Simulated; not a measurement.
# PHSO (triplet): from a generated start to a stationary point

Where does this start of PHSO (triplet) end when it is relaxed?

Program: an electronic-structure code, Gaussian basis. Level of theory: UKS PBE0/def2-TZVP. These are calculated values, not measurements.

## 1. The system as given

4 atoms, charge 0, spin multiplicity 3.

Atoms are counted from 1 here; the program's logs count them from 0.

Bond lengths: O1–P2 1.474 Å, P2–S3 2.092 Å, P2–H4 1.427 Å. Angles: O1–P2–S3 107.4°, O1–P2–H4 109.5°, S3–P2–H4 101.6°.

Coordinates:

```csv
atom,x (Å),y (Å),z (Å)
O1,-1.60332,-0.34180,-0.06163
P2,-0.48519,0.53175,0.33792
S3,1.28406,-0.39685,-0.28097
H4,-0.48917,1.70941,-0.46744
```

The start was built by rule and, where that kept it together, relaxed with GFN2-xTB. Sticks and bond lists go by distance. 

## 2. The run

File in.yaml:

```yaml
crystal:
  periodic: [false, false, false]
  atoms:
    - {symbol: O, position_ang: [-1.603325, -0.341796, -0.061626]}
    - {symbol: P, position_ang: [-0.485188, 0.531755, 0.337915]}
    - {symbol: S, position_ang: [1.284060, -0.396847, -0.280971]}
    - {symbol: H, position_ang: [-0.489169, 1.709406, -0.467445]}
basis:
  gaussian: {orbitals: def2-TZVP}
magnetization: {spin_polarized: true, initial_magnetization: 2}
hamiltonian: {xc: pbe0}
relax: {f_tol: 0.004, max_steps: 80}
```

Started as:

```console
dft run in.yaml --threads 1 --pin off --events-out ev --progress --plain --max-ram 2176MiB
```

The log of the run, cut to the lines that bear on the results:

```text
Functional definition: PBE0
  name "PBE0"
  cite "Adamo & Barone, J. Chem. Phys. 110, 6158 (1999) doi:10.1063/1.478522"
  cite "Perdew, Burke & Ernzerhof, Phys. Rev. Lett. 77, 3865 (1996) doi:10.1103/PhysRevLett.77.3865"
  parent pbe
[...]
748 factors; their error is unknown
[...]
mean field -22177.97927058 eV, -815.0257054194 hartree, gradient 1.6e-6 eV, S^2 2.012666; 2 other end points of the search recorded, 0 dependent functions left out
[...]
reference -22177.97929315 eV, -815.0257062490 hartree; 21, 19 occupied and 90, 92 virtual orbitals, 748 factors
relax step   1: F+E_penalty+E_count = -22177.97927058 eV  Δ(F+E_penalty+E_count) = +0.000e0 eV  max|allowed force component| = 1.117e0 eV/Å  Δτ_max = 0.0000 Å  (96 SCF iters, accepted)
[...]
relax step   7: F+E_penalty+E_count = -22178.01876075 eV  Δ(F+E_penalty+E_count) = -4.956e-5 eV  max|allowed force component| = 6.564e-3 eV/Å  Δτ_max = 0.0021 Å  (51 SCF iters, accepted)
[...]
relax step   8: F+E_penalty+E_count = -22178.01876403 eV  Δ(F+E_penalty+E_count) = -3.280e-6 eV  max|allowed force component| = 8.300e-4 eV/Å  Δτ_max = 0.0006 Å  (46 SCF iters, accepted)
748 factors; their error is unknown
[...]
mean field -22178.01876403 eV, -815.0271567772 hartree, gradient 5.2e-6 eV, S^2 2.012870; 5 other end points of the search recorded, 0 dependent functions left out
[...]
reference -22178.01878682 eV, -815.0271576146 hartree; 21, 19 occupied and 90, 92 virtual orbitals, 748 factors
Total energy: -22178.01878682 eV, -815.0271576146 hartree
Atom 0 at    -1.601043    -0.373516    -0.048030 Å, force     0.000104     0.000608    -0.000093 eV/Å
Atom 1 at    -0.464968     0.538110     0.293686 Å, force     0.000504     0.000078    -0.000404 eV/Å
Atom 2 at     1.273892    -0.418677    -0.263862 Å, force    -0.000195     0.000144     0.000165 eV/Å
Atom 3 at    -0.501504     1.756602    -0.453921 Å, force    -0.000413    -0.000830     0.000332 eV/Å
Dipole moment:     0.360099     0.415466     0.063577 e Å
```

Run time: 87 s. Hardware: 1 thread of Intel Xeon Platinum 8175M at 2.50GHz, shared host; peak memory 0.35 GiB.

Along the way:

```csv
step,energy from step 1 (eV),largest force component (eV/Å)
1,0.0000,1.1173
2,-0.0217,0.2734
3,-0.0366,0.2174
4,-0.0386,0.1165
5,-0.0393,0.0497
6,-0.0394,0.0241
7,-0.0395,0.0066
8,-0.0395,0.0008
```

Distances of close pairs at the start and the end, largest changes first:

```csv
bond,before (Å),after (Å),change (Å)
P2–S3,2.092,2.062,-0.030
O1–P2,1.474,1.496,+0.022
P2–H4,1.427,1.430,+0.003
```

Mulliken charges at the end point, from the report:

```csv
atom,value (e)
O1,-0.41
P2,0.40
S3,-0.07
H4,0.08
```

At the end: Bond lengths: O1–P2 1.496 Å, P2–S3 2.062 Å, P2–H4 1.430 Å. Angles: O1–P2–S3 107.2°, O1–P2–H4 112.4°, S3–P2–H4 106.0°.

## 3. Results

| quantity | value |
| --- | --- |
| steps | 8 |
| energy gained | 0.039 eV |
| shift from the start (rms) | 0.042 Å |
| total energy | -22178.0188 eV |
| dipole moment | 2.66 D |
| ⟨S²⟩ | 2.013 |

**Reading.** The bonds of the start are those of the end. P2–S3 went from 2.092 to 2.062 Å. No vibrations were run, so this is a stationary point, not a proven minimum, and this spin need not be the ground state's.
